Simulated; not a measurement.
# The cluster Cu₂Br+: single points with varied inputs

Aim: run the cluster Cu₂Br+ under a spread of inputs, and see what each costs and gives.

Method: the settings change from run to run; program: unnamed code, Gaussian basis.

### 1 The molecule

An earlier PBE0-D4 in a triple-zeta def2 set relaxation fixed the geometry.

3 atoms, charge 1, spin multiplicity 1.

Atoms are counted from 1 here; the program's logs count them from 0.

Bond lengths: Cu1–Br3 2.285 Å, Cu2–Br3 2.285 Å. Angles: Cu1–Br3–Cu2 105.9°.

### 2 r2SCANh/STO-3G

This run has density fitting with def2-universal-jkfit, a grid of angular degree 11, a point charge of -1.00 e beside it, D3(BJ) with three-body dispersion.

Input file in.yaml:

```yaml
crystal:
  periodic: [false, false, false]
  atoms:
    - {symbol: Cu, position_ang: [1.096045, -1.052499, -1.108118]}
    - {symbol: Cu, position_ang: [-0.776812, 1.643531, 0.482041]}
    - {symbol: Br, position_ang: [-0.319233, -0.591032, 0.626077]}
basis:
  gaussian: {orbitals: STO-3G, fitting: {mean_field: def2-universal-jkfit}, final_grid: {core_spheres: 5, valence_spheres: 4, degree: 11}, point_charges: [{charge: -1.00, position_ang: [5.886, -0.119, 0.940]}]}
total_charge: 1
hamiltonian: {xc: {name: r2SCANh}, dispersion: d3bjatm}
output: {forces: true}
```

Started as:

```sh
$ dft run in.yaml --threads 4 --pin off --events-out ev --progress --plain --max-ram 3916MiB
```

Log:

```text
Functional definition: r2SCANh
  name "r2SCANh"
  cite "Bursch, Neugebauer, Ehlert & Grimme, J. Chem. Phys. 156, 134105 (2022) doi:10.1063/5.0086040"
  cite "Furness, Kaplan, Ning, Perdew & Sun, J. Phys. Chem. Lett. 11, 8208 (2020) doi:10.1021/acs.jpclett.0c02405"
  cite "Furness, Kaplan, Ning, Perdew & Sun, J. Phys. Chem. Lett. 11, 9248 (2020) doi:10.1021/acs.jpclett.0c03077"
  parent r2scan
  parameter a = 0.1
  parameter k0 = 0.174
  parameter k1 = 0.065
  parameter a1 = 4.9479
  exchange = (1 - a)*r2scan_x(k0 = k0, k1 = k1, a1 = a1) + a*exact_x
  correlation = r2scan_c
794 factors; integrals over basis functions are off by at most 1.8e-2 eV
mean field evaluation 1: about -156811.0003 eV, gradient 1.3e2 eV
mean field evaluation 2: about -157126.3138 eV, gradient 1.3e2 eV
mean field evaluation 4: about -156632.1241 eV, gradient 1.9e2 eV
mean field evaluation 8: about -157429.3976 eV, gradient 7.3e1 eV
mean field evaluation 16: about -157529.4515 eV, gradient 6.5e0 eV
mean field evaluation 32: about -157530.3648 eV, gradient 1.8e0 eV
mean field evaluation 64: about -157528.5013 eV, gradient 2.3e1 eV
mean field evaluation 96: about -157530.3396 eV, gradient 1.9e0 eV
mean field evaluation 128: about -157530.3611 eV, gradient 1.1e0 eV
mean field evaluation 160: about -157530.3383 eV, gradient 9.5e-2 eV
mean field evaluation 192: about -157529.6195 eV, gradient 3.3e0 eV
mean field -157530.36892019 eV, -5789.1342798977 hartree, gradient 6.2e-6 eV, S^2 0.000000; 10 other end points of the search recorded, 0 dependent functions left out
the calculation of the forces begins
reference -157530.36893140 eV, -5789.1342803097 hartree; 46, 46 occupied and 8, 8 virtual orbitals, 794 factors
Total energy: -157530.39406703 eV, -5789.1352040272 hartree
Atom 0 at     1.096045    -1.052499    -1.108118 Å, force     0.617094     0.357760    -0.624756 eV/Å
Atom 1 at    -0.776812     1.643531     0.482041 Å, force     0.288898     0.514908    -0.423478 eV/Å
Atom 2 at    -0.319233    -0.591032     0.626077 Å, force    -0.463564    -0.853529     1.138519 eV/Å
Dipole moment:     0.294026    -0.111486     0.003784 e Å
```

It took 12 s on 4 threads of Arm Neoverse V2, shared host.

Largest force 1.497 eV/Å.

### 3 SPW92/def2-SVP

This run has charge 0, multiplicity 2, the search for lower states set to off.

Input file in.yaml:

```yaml
crystal:
  periodic: [false, false, false]
  atoms:
    - {symbol: Cu, position_ang: [1.096045, -1.052499, -1.108118]}
    - {symbol: Cu, position_ang: [-0.776812, 1.643531, 0.482041]}
    - {symbol: Br, position_ang: [-0.319233, -0.591032, 0.626077]}
basis:
  gaussian: {orbitals: def2-SVP}
magnetization: {spin_polarized: true, initial_magnetization: 1}
hamiltonian: {xc: {name: SPW92}}
scf: {lower_state_search: off}
output: {forces: true}
```

Launched as before.

Log:

```text
Functional definition: SPW92
  name "SPW92"
  cite "Dirac, Proc. Camb. Phil. Soc. 26, 376 (1930) doi:10.1017/S0305004100016108"
  cite "Slater, Phys. Rev. 81, 385 (1951) doi:10.1103/PhysRev.81.385"
  cite "Perdew & Wang, Phys. Rev. B 45, 13244 (1992) doi:10.1103/PhysRevB.45.13244"
  exchange = slater_x
  correlation = pw_c
these checks for a lower state are left out or cut short: stability, starts, cluster_reference, orbital_swaps, neighbouring_geometries, increment
1113 factors; their error is unknown
mean field evaluation 1: about -159054.7033 eV, gradient 4.0e1 eV
mean field evaluation 2: about -158917.7490 eV, gradient 2.2e2 eV
mean field evaluation 4: about -159059.0853 eV, gradient 5.5e0 eV
mean field evaluation 8: about -159059.2626 eV, gradient 5.4e-2 eV
mean field evaluation 16: about -159059.1758 eV, gradient 1.9e-4 eV
mean field -159059.17580047 eV, -5845.3168964856 hartree, gradient 5.9e-6 eV, S^2 0.751938; 0 other end points of the search recorded, 0 dependent functions left out
the calculation of the forces begins
reference -159059.17584599 eV, -5845.3168981585 hartree; 47, 46 occupied and 47, 48 virtual orbitals, 1113 factors
Total energy: -159059.17584599 eV, -5845.3168981585 hartree
Atom 0 at     1.096045    -1.052499    -1.108118 Å, force    -0.306807     0.159513     0.355844 eV/Å
Atom 1 at    -0.776812     1.643531     0.482041 Å, force     0.135340    -0.476970    -0.019563 eV/Å
Atom 2 at    -0.319233    -0.591032     0.626077 Å, force     0.171468     0.317457    -0.336281 eV/Å
Dipole moment:     0.106848     0.197820    -0.209549 e Å
Checks for a lower state left out: stability, starts, cluster_reference, orbital_swaps, neighbouring_geometries, increment
```

Wall time 0.6 s (4 threads of Arm Neoverse V2, shared host).

Largest force 0.496 eV/Å, dipole 1.48 D, ⟨S²⟩ 0.752.

### 4 PBE0/def2-TZVPD

This run has charge +2, multiplicity 2, D4 dispersion, the search for lower states set to off.

in.yaml, as its differences from that of step 3:

```diff
@@ -7,5 +7,6 @@
 basis:
-  gaussian: {orbitals: def2-SVP}
+  gaussian: {orbitals: def2-TZVPD}
+total_charge: 2
 magnetization: {spin_polarized: true, initial_magnetization: 1}
-hamiltonian: {xc: {name: SPW92}}
+hamiltonian: {xc: {name: PBE0}, dispersion: d4}
 scf: {lower_state_search: off}
```

The command is unchanged.

Log:

```text
Functional definition: PBE0
  name "PBE0"
  cite "Adamo & Barone, J. Chem. Phys. 110, 6158 (1999) doi:10.1063/1.478522"
  cite "Perdew, Burke & Ernzerhof, Phys. Rev. Lett. 77, 3865 (1996) doi:10.1103/PhysRevLett.77.3865"
  parent pbe
  parameter a = 0.25
  parameter kappa = 0.804
  parameter beta = 0.06672455060314922
  exchange = (1 - a)*pbe_x(kappa = kappa, mu = beta*pi^2/3) + a*exact_x
  correlation = pbe_c(beta = beta)
these checks for a lower state are left out or cut short: stability, starts, cluster_reference, orbital_swaps, neighbouring_geometries, increment
1318 factors; integrals over basis functions are off by at most 6.2e-4 eV
mean field evaluation 1: about -159233.8561 eV, gradient 1.9e2 eV
mean field evaluation 2: about -157380.1294 eV, gradient 6.1e2 eV
mean field evaluation 4: about -159257.7199 eV, gradient 9.1e1 eV
mean field evaluation 8: about -159285.9289 eV, gradient 7.6e0 eV
mean field evaluation 16: about -159286.6702 eV, gradient 7.4e-1 eV
mean field evaluation 32: about -159286.6744 eV, gradient 8.2e-4 eV
mean field -159286.89006936 eV, -5853.6852415170 hartree, gradient 1.5e-6 eV, S^2 0.755823; 0 other end points of the search recorded, 0 dependent functions left out
the calculation of the forces begins
reference -159286.89012183 eV, -5853.6852434452 hartree; 46, 45 occupied and 107, 108 virtual orbitals, 1318 factors
Total energy: -159286.96259759 eV, -5853.6879068803 hartree
Atom 0 at     1.096045    -1.052499    -1.108118 Å, force     0.244726    -0.262312    -0.238193 eV/Å
Atom 1 at    -0.776812     1.643531     0.482041 Å, force    -0.190044     0.363551     0.130951 eV/Å
Atom 2 at    -0.319233    -0.591032     0.626077 Å, force    -0.054682    -0.101239     0.107242 eV/Å
Dipole moment:     0.266129     0.492714    -0.521930 e Å
Checks for a lower state left out: stability, starts, cluster_reference, orbital_swaps, neighbouring_geometries, increment
```

Wall time 8 s (4 threads of Arm Neoverse V2, shared host); peak memory 0.65 GiB.

Largest force 0.431 eV/Å, ⟨S²⟩ 0.756.

### 5 The runs in one table

```tsv
level	charge	multiplicity	geometry	functions	energy (eV)	time
r2SCANh/STO-3G	1	1	relaxed, point charge	54	-157530.394	12 s
SPW92/def2-SVP	0	2	relaxed	94	-159059.176	0.6 s
PBE0/def2-TZVPD	2	2	relaxed	153	-159286.963	8 s
```

### 6 Results

```
quantity                  value
    runs                      3
quickest  SPW92/def2-SVP, 0.6 s
 slowest   r2SCANh/STO-3G, 12 s
```

The runs differ in state or geometry as well as level, so their energies can't be set against each other. Run time spans a factor of 20, from SPW92/def2-SVP to r2SCANh/STO-3G. The jobs differ in tasks and options as well as level.
